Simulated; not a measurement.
Property card for BaTe

BaTe (rock salt, Fm-3m), a = 7.0645 Å, b = 7.0645 Å, c = 7.0645 Å, α = 90.00°, β = 90.00°, γ = 90.00°; the cell used has 2 atoms.

Space group Fm-3m (No. 225), rock salt; conventional cell a = b = c = 7.065 Å, α = β = γ = 90.00°.

Method: the unnamed program at the PBE level (PAW). Structure relaxed to zero pressure with the same functional. Other levels are named where they apply.

Cell and energy:

| Property | Value |
|---|---|
| Volume per atom | 44.07 Å³ |
| Density | 4.99 g/cm³ |
| Formation energy from the elements (no fitted shifts) | -1.82 eV/atom |

Electronic structure:

| Property | Value |
|---|---|
| Band gap | 1.66 eV (indirect) |
| Valence-band maximum | at Γ |
| Conduction-band minimum | at X (3 equivalent valleys) |
| Smallest direct gap on the standard path | 2.01 eV |
| Electron effective mass | 0.28, 0.28, 1.3 mₑ (principal values) |
| Electron effective mass with spin–orbit coupling | 0.28, 0.28, 1.3 mₑ (principal values) |
| Hole effective mass, band 1 of 3 at the edge | 1.3 along [100], 1.3 along [110], 0.60 along [111] (mₑ) |
| Hole effective mass, band 2 of 3 at the edge | 1.3 along [100], 0.47 along [110], 0.60 along [111] (mₑ) |
| Hole effective mass, band 3 of 3 at the edge | 0.16 along [100], 0.21 along [110], 0.23 along [111] (mₑ) |
| Hole effective mass with spin–orbit coupling, band 1 of 2 at the edge | 1.2 along [100], 0.65 along [110], 0.52 along [111] (mₑ) |
| Hole effective mass with spin–orbit coupling, band 2 of 2 at the edge | 0.20 along [100], 0.24 along [110], 0.26 along [111] (mₑ) |
| HSE06 gap on the PBE cell | 2.35 eV |
| Gap with spin–orbit coupling | 1.39 eV |

Mechanics:

| Quantity | Value |
|---|---|
| Bulk modulus (Birch–Murnaghan fit) | 28.6 GPa |
| Pressure derivative B′ | 4.4 |
| Elastic constants (relaxed ions, GPa) | C11 = 66.8, C12 = 9.6, C44 = 11.3 |
| Mechanical stability | stable (all eigenvalues of C positive) |
| Hill bulk and shear moduli | 28.6 and 16.5 GPa |
| Young's modulus | 41.6 GPa |
| Poisson's ratio | 0.26 |
| Debye temperature from the elastic constants | 170 K |

Dielectric response:

| Property | Value |
|---|---|
| Electronic dielectric constant ε∞ (DFPT) | 5.90 |
| Static dielectric constant ε0 (ions relaxed, cell fixed) | 13.1 |
| Born charges (a third of the trace) | Ba +2.58, Te -2.58 e |

Phonons:

| Quantity | Value |
|---|---|
| Highest zone-centre frequency (without LO–TO term) | 88 cm⁻¹ |
| Zone-centre stability | no imaginary mode at Γ |

Charges:

| Quantity | Value |
|---|---|
| Bader charges | Ba +1.36, Te -1.36 e |

Measured values beside these (the calculation is for a static lattice, so differences also hold thermal and zero-point effects unless the basis says static lattice):

```tsv
quantity	measured	PBE	basis and source
gap (eV)	3.08	1.66 (1.39 with spin–orbit coupling); HSE06 2.35	optical gap; below room temperature; 113 K; as given in M J Lucero, T M Henderson, G E Scuseria, Journal of Physics Condensed Matter (2012), arXiv:1111.4515
a (Å)	7.007	7.065	room temperature; as given in M J Lucero, T M Henderson, G E Scuseria, Journal of Physics Condensed Matter (2012), arXiv:1111.4515
```

Symmetry was held in the PBE relaxation. The references are the lowest solids computed at this level, not always the standard phases. Scalar-relativistic: spin–orbit coupling is off unless named, which matters more the heavier the elements.

Potentials: the later of the program's two PAW sets.
